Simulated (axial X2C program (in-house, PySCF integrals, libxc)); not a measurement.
**BH: bond curves with and without spin–orbit coupling, part 1 of 2**

What are the state, bond length, wavenumber and bond energy of BH, and what does spin–orbit coupling change?

Method: all-electron X2C, B dyall-v4z, H dyall-v4z; program: an in-house X2C program for linear molecules on PySCF integrals.

All values are calculated.

**What was measured.**

From Huber and Herzberg, Constants of Diatomic Molecules, 1979, for the gas: bond length Re 1.2324 Å; harmonic wavenumber ωe 2366.9 cm⁻¹.

How close the calculation comes is told below.

## 1. The job

The input, task.json:

```json
{"zs": [5, 1], "q": 0, "bas": ["dyall-v4z", "dyall-v4z"], "levels": ["PBE0", "HF", "TPSSh", "PBE", "r2SCAN"], "cc": true, "r0": 1.17, "thr": -2.0, "nmax": 180}
```

Keys: zs atomic numbers; q charge; bas basis sets; levels methods (HF also brings MP2); cc coupled cluster on or off; r0 starting distance in Å; thr threshold in hartree for freezing inner shells (an s shell follows its p shell); nmax most natural virtual spinors.

On the command line:

```sh
> python so2c.py task.json out
```

Spin-free means the one-electron spin-free X2C Hamiltonian; two-component (2c) means X2C with spin–orbit coupling and atomic mean-field two-electron Coulomb and Gaunt terms. Basis: B dyall-v4z contracted to [8s7p3d2f1g], H dyall-v4z contracted to [7s3p2d1f]; Gaussian nuclei, density fitting. Masses: B 11.009 u, H 1.008 u.

Notation: σ, π±, δ± give the projection m of an orbital's angular momentum (0, ±1, ±2), α and β its spin, Λ and M_S the sums; ω is the projection of a spinor's total angular momentum and Ω the sum. Logs are in hartree.

The results follow Hamiltonian by Hamiltonian and level by level.

## 2. State search with PBE0

PBE0 moves the distance from 1.170 Å to 1.240 Å and compares determinants there.

Spin-free determinants:

| ΔE (eV) | state | open shells |
| --- | --- | --- |
| 0.00 | M_S = 0, Λ = 0 | closed shell |
| 1.00 | M_S = 1, Λ = 1 | beyond closed shells: σα, π+α |
| 1.69 | M_S = 0, Λ = 1 | beyond closed shells: σα, π+β |
| 4.04 | M_S = 1, Λ = 0 | beyond closed shells: π+α, π-α |
| 5.47 | M_S = 0, Λ = 0 | beyond closed shells: π+α, π-β |
| 6.39 | M_S = 1, Λ = 0 | beyond closed shells: 2 × σα |

Two-component determinants:

```
ΔE (eV)  state                              open shells
   0.00  Ω = 0                             closed shell
   1.00  Ω = 2   excess of +ω over −ω: ω = 1/2, ω = 3/2
   1.69  Ω = 1        excess of +ω over −ω: 2 × ω = 1/2
   1.69  Ω = 1  excess of +ω over −ω: ω = -1/2, ω = 3/2
   5.47  Ω = 0                             closed shell
```

## 3. PBE0, spin-free

State followed: M_S = 0, Λ = 0 (closed shell). The scan is laid around 1.240 Å, a first estimate of the minimum, and this SCF restarts from the orbitals of the search.

Output at 1.240 Å:

```text
spin-free X2C-1e  PBE0
basis functions 100  fitting functions 537  grid points 4346
iter        total energy     max residual
   1        -25.256446830     2.11e-05
   2        -25.256446832     8.23e-06
converged
one-electron -37.21974080  Coulomb 14.07225018  exact exchange -1.03029221  xc functional -3.21244307  nuclear repulsion 2.13377908
```

Along the bond, energies from the lowest point:

```tsv
R (Å)	E (eV)	μ (D)	HOMO (eV)	LUMO (eV)	iterations
1.079	0.3173	2.01	-6.53	-2.31	8
1.128	0.1385	1.89	-6.57	-2.32	8
1.166	0.0574	1.78	-6.61	-2.34	8
1.203	0.0133	1.68	-6.65	-2.35	8
1.240	0.0000	1.56	-6.69	-2.36	2
1.283	0.0163	1.43	-6.73	-2.38	8
1.327	0.0605	1.29	-6.78	-2.41	8
1.383	0.1490	1.10	-6.83	-2.44	8
1.451	0.2932	0.87	-6.88	-2.48	8
1.550	0.5489	0.51	-6.94	-2.55	8
1.686	0.9461	0.03	-6.98	-2.66	8
1.860	1.4708	-0.58	-6.94	-2.82	8
```

Dipoles are positive if H is the positive end.

Outer orbitals at the reference distance:

```json
{"symmetry": "σα", "occupied": "yes", "ε (eV)": "-13.54", "atomic character": "44% H s, 41% B s, 9% B p"}
{"symmetry": "σα", "occupied": "yes", "ε (eV)": "-6.69", "atomic character": "56% B p, 30% B s, 8% H s"}
{"symmetry": "π-α", "occupied": "no", "ε (eV)": "-2.36", "atomic character": "89% B p, 8% H p, 2% H d"}
{"symmetry": "π+α", "occupied": "no", "ε (eV)": "-2.36", "atomic character": "89% B p, 8% H p, 2% H d"}
{"symmetry": "σα", "occupied": "no", "ε (eV)": "1.14", "atomic character": "54% H s, 25% B s, 11% H p"}
{"symmetry": "σα", "occupied": "no", "ε (eV)": "1.81", "atomic character": "88% B p, 5% B s, 4% H s"}
```

PBE0 fields in the half plane through the axis: z from -2.4 to 3.6 Å across, distance from the axis 0.15 to 2.25 Å upwards; B lies at z = 0 and H at z = 1.240 Å; the ELF is damped to zero where the density is low.

log10 density (e/bohr³). Ten even steps from '0' (-5.63 ) to '9' (0.66 ):
```
122333333322222111000
223334444333332221100
233444444444433322110
334445555554444332211
334555666555555443221
344556666666665543321
345566777777766544321
345567789877876554322
```

ELF. Ten even steps from '0' (0.00 ) to '9' (1.00 ):
```
000001100000000000000
000256641000000000000
003799972000000000000
038999984101356410000
179999995226899851000
399999994379999983000
599999940199999996100
699999919199999997100
```

Re = 1.240 Å, ωe = 2328 cm⁻¹, ωexe = 44.4 cm⁻¹, Be = 11.88 cm⁻¹, De = 3.49 eV, μ = 1.57 D.

## 4. HF, spin-free

Output at 1.240 Å:

```text
spin-free X2C-1e  HF
basis functions 100  fitting functions 537  grid points 4346
iter        total energy     max residual
   1        -25.134880391     3.97e-02
   2        -25.138075090     3.70e-03
   3        -25.138206643     9.88e-04
   4        -25.138216203     2.14e-04
   5        -25.138216592     2.10e-05
   6        -25.138216605     3.90e-06
   7        -25.138216606     5.60e-07
converged
one-electron -37.17550776  Coulomb 14.03586831  exact exchange -4.13235624  xc functional 0.00000000  nuclear repulsion 2.13377908
```

Re = 1.220 Å, ωe = 2488 cm⁻¹, ωexe = 43.2 cm⁻¹, Be = 12.27 cm⁻¹, De = 2.68 eV, μ = 1.78 D.

## 5. TPSSh, spin-free

Output at 1.240 Å:

```text
spin-free X2C-1e  TPSSh
basis functions 100  fitting functions 537  grid points 4346
iter        total energy     max residual
   1        -25.307404996     1.74e-02
   2        -25.307908250     9.01e-04
   3        -25.307912062     1.59e-04
   4        -25.307912218     2.63e-05
   5        -25.307912222     4.47e-06
   6        -25.307912222     5.17e-07
converged
one-electron -37.23060934  Coulomb 14.09329176  exact exchange -0.41323096  xc functional -3.89114276  nuclear repulsion 2.13377908
```

Re = 1.233 Å, ωe = 2365 cm⁻¹, ωexe = 48 cm⁻¹, Be = 12 cm⁻¹, De = 3.65 eV, μ = 1.59 D.

## 6. PBE, spin-free

Output at 1.240 Å:

```text
spin-free X2C-1e  PBE
basis functions 100  fitting functions 537  grid points 4346
iter        total energy     max residual
   1        -25.248062263     1.52e-02
   2        -25.248537047     7.30e-04
   3        -25.248539651     1.54e-04
   4        -25.248539827     2.59e-05
   5        -25.248539831     7.35e-06
   6        -25.248539831     2.08e-06
converged
one-electron -37.21951613  Coulomb 14.06793129  exact exchange 0.00000000  xc functional -4.23073407  nuclear repulsion 2.13377908
```

Re = 1.251 Å, ωe = 2243 cm⁻¹, ωexe = 45.9 cm⁻¹, Be = 11.67 cm⁻¹, De = 3.52 eV, μ = 1.48 D.

## 7. r2SCAN, spin-free

The SCF at the reference distance of 1.240 Å:

```text
spin-free X2C-1e  r2SCAN
basis functions 100  fitting functions 537  grid points 4346
iter        total energy     max residual
   1        -25.271592438     1.41e-02
   2        -25.271986818     1.56e-03
   3        -25.271993072     9.08e-04
   4        -25.271997779     1.20e-04
   5        -25.271997856     6.40e-06
   6        -25.271997856     1.10e-06
converged
one-electron -37.21087672  Coulomb 14.06696632  exact exchange 0.00000000  xc functional -4.26186654  nuclear repulsion 2.13377908
```

Re = 1.241 Å, ωe = 2302 cm⁻¹, ωexe = 46.2 cm⁻¹, Be = 11.86 cm⁻¹, De = 3.45 eV, μ = 1.57 D.

## 8. Correlated methods, spin-free

Correlated methods: 4 electrons correlated (frozen shells, counted by type: B 1 s; H none), 190 virtual spinors in MP2, 74 natural virtuals in coupled cluster.

Output of the correlated part at 1.240 Å:

```text
correlated 4  virtual 190  natural virtual 74  E(MP2) -0.078641268  MP2 remainder -0.002890558
iter   CCSD correlation   residual
   1     -0.090424810   1.19e-01
   2     -0.099201323   6.06e-02
   3     -0.099929872   1.78e-02
   4     -0.100034221   4.44e-03
   5     -0.099990444   1.61e-03
   6     -0.099996957   5.55e-04
   7     -0.100000953   1.14e-04
   8     -0.099999243   2.26e-05
   9     -0.099999276   5.93e-06
  10     -0.099999337   1.68e-06
  11     -0.099999357   2.80e-07
  12     -0.099999355   7.48e-08
(T) -0.001993972  T1 0.0180  D1 0.0241  max T2 0.125
```

T1 in the output is the amplitude norm over the root of the electron number; divide by √2 for the Lee–Taylor value.

MP2: Re = 1.225 Å, ωe = 2434 cm⁻¹, Be = 12.17 cm⁻¹, De = 3.52 eV.

CCSD: Re = 1.233 Å, ωe = 2369 cm⁻¹, ωexe = 46.7 cm⁻¹, Be = 12.02 cm⁻¹, De = 3.64 eV. T1 at Re = 0.013 (Lee–Taylor, the printed value over √2).

CCSD(T): Re = 1.234 Å, ωe = 2360 cm⁻¹, ωexe = 47.4 cm⁻¹, Be = 11.99 cm⁻¹, De = 3.66 eV. T1 at Re = 0.013 (Lee–Taylor, the printed value over √2).

## 9. A higher determinant, spin-free

State: M_S = 1, Λ = 1 (beyond closed shells: σα, π+α).

Output at the reference distance:

```text
spin-free X2C-1e  PBE0
basis functions 100  fitting functions 537  grid points 4346
iter        total energy     max residual
   1        -25.219806987     9.86e-06
   2        -25.219806988     3.61e-06
converged
one-electron -37.19276683  Coulomb 14.09624194  exact exchange -1.03879367  xc functional -3.21826751  nuclear repulsion 2.13377908
```

```tsv
R (Å)	E above the lowest PBE0 point (eV)
1.079	1.160
1.128	1.028
1.166	0.982
1.203	0.974
1.240	0.997
1.283	1.056
1.327	1.142
1.383	1.282
1.451	1.485
```

Re = 1.193 Å, ωe = 2633 cm⁻¹, ωexe = 49.8 cm⁻¹, Be = 12.83 cm⁻¹, μ = 0.21 D. Te = 0.97 eV. As a difference of two determinants it need not be a gap between pure terms.

State: M_S = 0, Λ = 1 (beyond closed shells: σα, π+β).

Output at the reference distance:

```text
spin-free X2C-1e  PBE0
basis functions 100  fitting functions 537  grid points 4346
iter        total energy     max residual
   1        -25.194235455     1.50e-05
   2        -25.194235456     4.52e-06
converged
one-electron -37.14759345  Coulomb 14.04044184  exact exchange -1.02621088  xc functional -3.19465205  nuclear repulsion 2.13377908
```

```tsv
R (Å)	E above the lowest PBE0 point (eV)
1.079	1.901
1.128	1.756
1.166	1.701
1.203	1.682
1.240	1.693
1.283	1.736
1.327	1.805
1.383	1.921
1.451	2.090
```

Re = 1.206 Å, ωe = 2501 cm⁻¹, ωexe = 62.6 cm⁻¹, Be = 12.55 cm⁻¹, μ = 0.46 D. ⟨S²⟩ = 1.01 against 0.00 for a pure state, so this determinant mixes spins. Te = 1.68 eV. As a difference of two determinants it need not be a gap between pure terms.

## 10. The spin-free curves together

Energy (eV) of the followed determinant, spin-free, from each level's lowest point:

```tsv
R (Å)	PBE0	HF	MP2	CCSD	CCSD(T)	TPSSh	PBE	r2SCAN
1.079	0.317	0.265	0.276	n/a	n/a	0.299	0.344	0.316
1.128	0.139	0.100	0.109	0.124	0.126	0.126	0.158	0.138
1.166	0.057	0.031	0.037	0.048	0.049	0.049	0.071	0.058
1.203	0.013	0.000	0.003	0.008	0.009	0.009	0.020	0.014
1.240	0.000	0.001	0.000	0.000	0.000	0.000	0.000	0.000
1.283	0.016	0.035	0.029	0.022	0.021	0.021	0.008	0.015
1.327	0.060	0.098	0.086	0.072	0.070	0.070	0.042	0.058
1.383	0.149	0.211	0.192	0.167	0.163	0.165	0.118	0.144
1.451	0.293	0.387	0.357	n/a	n/a	0.315	0.246	0.283
1.550	0.549	0.691	0.642	n/a	n/a	0.576	0.477	0.530
1.686	0.946	1.153	1.077	n/a	n/a	0.976	0.839	0.912
1.860	1.471	1.757	1.644	n/a	n/a	1.497	1.317	1.415
```

(Continued in part 2 of 2.)

Cost: 21 timed runs behind this (inputs of 2 atoms) took 0.64 to 5.3 s of wall time each (median 2 s), on 2 threads of Intel Xeon Platinum 8259CL (Skylake/Cascade Lake). The hosts were shared with other jobs, which can slow a run.
